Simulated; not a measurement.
**The cluster C₅+ (doublet): one molecule under many settings**

How do the results and run time of the cluster C₅+ (doublet) respond when the settings are drawn wide?

The runs use an electronic-structure code, Gaussian basis; the settings change from run to run.

## Step 1: The molecule

The geometry comes from an earlier relaxation with PBE-D4/def2-SVP; it is a stationary point.

5 atoms, charge 1, spin multiplicity 2.

Atoms are counted from 1 here; the program's logs count them from 0.

Bond lengths: C1–C3 1.301 Å, C1–C4 1.301 Å, C2–C3 1.285 Å, C4–C5 1.285 Å. Angles: C3–C1–C4 179.8°, C1–C3–C2 179.9°, C1–C4–C5 180.0°.

## Step 2: B2PLYP/cc-pVDZ

Options: multiplicity 4.

in.yaml

```yaml
crystal:
  periodic: [false, false, false]
  atoms:
    - {symbol: C, position_ang: [-0.000695, 0.000480, 0.001307]}
    - {symbol: C, position_ang: [-0.703615, -2.433072, 0.523983]}
    - {symbol: C, position_ang: [-0.353789, -1.224135, 0.263856]}
    - {symbol: C, position_ang: [0.354096, 1.224037, -0.264010]}
    - {symbol: C, position_ang: [0.704003, 2.432690, -0.525136]}
basis:
  gaussian: {orbitals: cc-pVDZ}
total_charge: 1
magnetization: {spin_polarized: true, initial_magnetization: 3}
hamiltonian: {xc: {name: B2PLYP}}
scf: {omitted_lower_state_checks: [starts]}
output: {forces: true}
```

The run is started by

```bash
$ dft run in.yaml --threads 4 --pin off --events-out ev --progress --plain --max-ram 3916MiB
```

The program printed (excerpt; [...] marks lines left out):

```text
Functional definition: B2PLYP
  name "B2PLYP"
  cite "Grimme, J. Chem. Phys. 124, 034108 (2006) doi:10.1063/1.2148954"
  cite "Becke, Phys. Rev. A 38, 3098 (1988) doi:10.1103/PhysRevA.38.3098"
  cite "Lee, Yang & Parr, Phys. Rev. B 37, 785 (1988) doi:10.1103/PhysRevB.37.785"
[...]
669 factors; integrals over basis functions are off by at most 8.7e-4 eV
[...]
mean field -5153.73844655 eV, -189.3963945815 hartree, gradient 2.0e-10 eV, S^2 4.059643; 0 other end points of the search recorded, 0 dependent functions left out
5 core orbitals not correlated: weight in the atoms' cores, before any rotation towards them, 1.000 or more for the frozen orbitals, at most 0.000 for the correlated occupied ones
reference -5153.73857581 eV, -189.3963993317 hartree; 11, 8 occupied and 54, 57 virtual orbitals, 669 factors
second order -17.59668297 eV of doubles, -0.00000000 eV of singles
[...]
Total energy: -5158.48968022 eV, -189.5709991981 hartree
Atom 0 at    -0.000695     0.000480     0.001307 Å, force     0.003139    -0.001089    -0.004402 eV/Å
Atom 1 at    -0.703615    -2.433072     0.523983 Å, force     0.622238     2.148183    -0.462501 eV/Å
Atom 2 at    -0.353789    -1.224135     0.263856 Å, force    -0.634164    -2.182510     0.472271 eV/Å
Atom 3 at     0.354096     1.224037    -0.264010 Å, force     0.629923     2.181194    -0.468780 eV/Å
Atom 4 at     0.704003     2.432690    -0.525136 Å, force    -0.621136    -2.145778     0.463413 eV/Å
Dipole moment:     0.000121    -0.000208    -0.000350 e Å
Checks for a lower state left out: starts
```

Wall time 19 s (4 threads of Arm Neoverse V2, shared host).

Largest force 2.321 eV/Å, ⟨S²⟩ 4.060. The spin excess of 0.31 shows a contaminated determinant.

## Step 3: wB97M-V/def2-SVP

Options: charge 0, multiplicity 1, coordinates scaled by 0.92, density fitting with def2-universal-jkfit.

in.yaml

```yaml
crystal:
  periodic: [false, false, false]
  atoms:
    - {symbol: C, position_ang: [-0.000639, 0.000441, 0.001202]}
    - {symbol: C, position_ang: [-0.647326, -2.238426, 0.482064]}
    - {symbol: C, position_ang: [-0.325486, -1.126204, 0.242748]}
    - {symbol: C, position_ang: [0.325769, 1.126114, -0.242889]}
    - {symbol: C, position_ang: [0.647682, 2.238075, -0.483125]}
basis:
  gaussian: {orbitals: def2-SVP, fitting: {mean_field: def2-universal-jkfit}}
hamiltonian: {xc: {name: wB97M-V}}
scf: {omitted_lower_state_checks: [starts]}
output: {forces: true}
```

Launched as before.

The program printed (excerpt; [...] marks lines left out):

```text
Functional definition: wB97M-V
  name "wB97M-V"
  cite "Mardirossian & Head-Gordon, J. Chem. Phys. 144, 214110 (2016) doi:10.1063/1.4952647"
  cite "Becke, J. Chem. Phys. 107, 8554 (1997) doi:10.1063/1.475007"
  cite "Vydrov & Van Voorhis, J. Chem. Phys. 133, 244103 (2010) doi:10.1063/1.3521275"
  # Of w^i u^j: cxij and so on, Table III.
[...]
  gx(w, u) = 1 - cx + cx01*u + cx10*w
  gss(w, u) = css00 + css04*u^4 + css10*w + css20*w^2 + css43*w^4*u^3
  gos(w, u) = cos00 + cos10*w + (cos20 + cos21*u)*w^2 + (cos60 + cos61*u)*w^6
[...]
      + integral(e_c_pw_mod_opposite_spin*gos(b97_w_opposite, b97_u_opposite)) + vv10(b, c)
[...]
375 factors; integrals over basis functions are off by at most 1.0e-1 eV
375 factors; integrals over basis functions are off by at most 1.3e-6 eV
[...]
mean field -5167.90282275 eV, -189.9169258055 hartree, gradient 8.3e-5 eV, S^2 0.000000; 0 other end points of the search recorded, 0 dependent functions left out
[...]
reference -5167.90285266 eV, -189.9169269048 hartree; 15, 15 occupied and 55, 55 virtual orbitals, 375 factors
Total energy: -5167.90285266 eV, -189.9169269048 hartree
Atom 0 at    -0.000639     0.000441     0.001202 Å, force    -0.000278     0.003469     0.001776 eV/Å
Atom 1 at    -0.647326    -2.238426     0.482064 Å, force    -2.869044    -9.918046     2.133355 eV/Å
Atom 2 at    -0.325486    -1.126204     0.242748 Å, force     0.321536     1.106252    -0.234658 eV/Å
Atom 3 at     0.325769     1.126114    -0.242889 Å, force    -0.324536    -1.111758     0.243457 eV/Å
Atom 4 at     0.647682     2.238075    -0.483125 Å, force     2.872323     9.920083    -2.143930 eV/Å
Dipole moment:    -0.000431     0.000184     0.000869 e Å
Checks for a lower state left out: starts
```

Run time: 1.2 s. Hardware: 4 threads of Arm Neoverse V2, shared host.

Largest force 10.548 eV/Å, dipole 0.00 D.

## Step 4: CAM-B3LYP/STO-3G

Set apart from the defaults: multiplicity 4, atoms shaken by 0.03 Å, relativity set to none.

in.yaml

```yaml
crystal:
  periodic: [false, false, false]
  atoms:
    - {symbol: C, position_ang: [0.008030, 0.016318, -0.039592]}
    - {symbol: C, position_ang: [-0.736193, -2.415265, 0.497592]}
    - {symbol: C, position_ang: [-0.393216, -1.201636, 0.286828]}
    - {symbol: C, position_ang: [0.405984, 1.267188, -0.272495]}
    - {symbol: C, position_ang: [0.671779, 2.427992, -0.424843]}
basis:
  gaussian: {orbitals: STO-3G}
total_charge: 1
magnetization: {spin_polarized: true, initial_magnetization: 3}
hamiltonian: {xc: {name: CAM-B3LYP}, pseudopotentials: {relativity: none}}
scf: {omitted_lower_state_checks: [starts]}
output: {forces: true}
```

Launched as before.

The program printed (excerpt; [...] marks lines left out):

```text
Functional definition: CAM-B3LYP
  name "CAM-B3LYP"
  cite "Yanai, Tew & Handy, Chem. Phys. Lett. 393, 51 (2004) doi:10.1016/j.cplett.2004.06.011"
  cite "Iikura, Tsuneda, Yanai & Hirao, J. Chem. Phys. 115, 3540 (2001) doi:10.1063/1.1383587"
  cite "Becke, Phys. Rev. A 38, 3098 (1988) doi:10.1103/PhysRevA.38.3098"
  cite "Lee, Yang & Parr, Phys. Rev. B 37, 785 (1988) doi:10.1103/PhysRevB.37.785"
  cite "Vosko, Wilk & Nusair, Can. J. Phys. 58, 1200 (1980) doi:10.1139/p80-159"
[...]
  # Exact exchange under (alpha + beta erf(omega r))/r, Becke's under what is left of 1/r.
[...]
338 factors; integrals over basis functions are off by at most 4.8e-5 eV
110 factors; integrals over basis functions are off by at most 2.0e-6 eV
[...]
mean field -5096.16662552 eV, -187.2806691819 hartree, gradient 5.2e-9 eV, S^2 3.908983; 0 other end points of the search recorded, 0 dependent functions left out
[...]
reference -5096.16668721 eV, -187.2806714490 hartree; 16, 13 occupied and 9, 12 virtual orbitals, 338 factors
Total energy: -5096.16668721 eV, -187.2806714490 hartree
Atom 0 at     0.008030     0.016318    -0.039592 Å, force    -0.319712    -0.853641     0.306270 eV/Å
Atom 1 at    -0.736193    -2.415265     0.497592 Å, force     0.107252     0.558186     0.003912 eV/Å
Atom 2 at    -0.393216    -1.201636     0.286828 Å, force     0.206098     0.087499    -0.328211 eV/Å
Atom 3 at     0.405984     1.267188    -0.272495 Å, force    -1.474010    -5.745266     0.913761 eV/Å
Atom 4 at     0.671779     2.427992    -0.424843 Å, force     1.480372     5.953222    -0.895733 eV/Å
Dipole moment:    -0.041690    -0.116275     0.032747 e Å
Checks for a lower state left out: starts
```

Run time: 1.2 s. Hardware: 4 threads of Arm Neoverse V2, shared host.

Largest force 6.200 eV/Å, ⟨S²⟩ 3.909. The spin excess of 0.16 shows a contaminated determinant.

## Step 5: LC-wPBE/def2-mTZVP

in.yaml

```yaml
crystal:
  periodic: [false, false, false]
  atoms:
    - {symbol: C, position_ang: [-0.000695, 0.000480, 0.001307]}
    - {symbol: C, position_ang: [-0.703615, -2.433072, 0.523983]}
    - {symbol: C, position_ang: [-0.353789, -1.224135, 0.263856]}
    - {symbol: C, position_ang: [0.354096, 1.224037, -0.264010]}
    - {symbol: C, position_ang: [0.704003, 2.432690, -0.525136]}
basis:
  gaussian: {orbitals: def2-mTZVP}
total_charge: 1
magnetization: {spin_polarized: true, initial_magnetization: 1}
hamiltonian: {xc: {name: LC-wPBE}}
```

Launched as before.

The program printed (excerpt; [...] marks lines left out):

```text
Functional definition: LC-wPBE
  name "LC-wPBE"
  cite "Vydrov & Scuseria, J. Chem. Phys. 125, 234109 (2006) doi:10.1063/1.2409292"
  cite "Heyd & Scuseria, J. Chem. Phys. 120, 7274 (2004) doi:10.1063/1.1668634"
  cite "Ernzerhof & Perdew, J. Chem. Phys. 109, 3313 (1998) doi:10.1063/1.476928"
  cite "Perdew, Burke & Ernzerhof, Phys. Rev. Lett. 77, 3865 (1996) doi:10.1103/PhysRevLett.77.3865"
  parent pbe
[...]
920 factors; their error is unknown
245 factors; integrals over basis functions are off by at most 1.7e-5 eV
[...]
mean field -5160.64721827 eV, -189.6502872591 hartree, gradient 8.7e-6 eV, S^2 1.628225; 7 other end points of the search recorded, 0 dependent functions left out
reference -5160.64721828 eV, -189.6502872594 hartree; 15, 14 occupied and 80, 81 virtual orbitals, 920 factors
Total energy: -5160.64721828 eV, -189.6502872594 hartree
```

Wall time 11 s (4 threads of Arm Neoverse V2, shared host).

⟨S²⟩ 1.628. The spin excess of 0.88 shows a contaminated determinant.

## Step 6: All runs side by side

```tsv
level	charge	multiplicity	geometry	functions	energy (eV)	time
B2PLYP/cc-pVDZ	1	4	relaxed	70	-5158.490	19 s
wB97M-V/def2-SVP	0	1	scaled	70	-5167.903	1.2 s
CAM-B3LYP/STO-3G	1	4	shaken	25	-5096.167	1.2 s
LC-wPBE/def2-mTZVP	1	2	relaxed	95	-5160.647	11 s
```

## Step 7: Summary of results

| quantity | value |
| --- | --- |
| runs | 4 |
| quickest | wB97M-V/def2-SVP, 1.2 s |
| slowest | B2PLYP/cc-pVDZ, 19 s |

The runs differ in state or geometry as well as level, so their energies can't be set against each other. Run time spans a factor of 16, from wB97M-V/def2-SVP to B2PLYP/cc-pVDZ. The jobs differ in tasks and options as well as level.
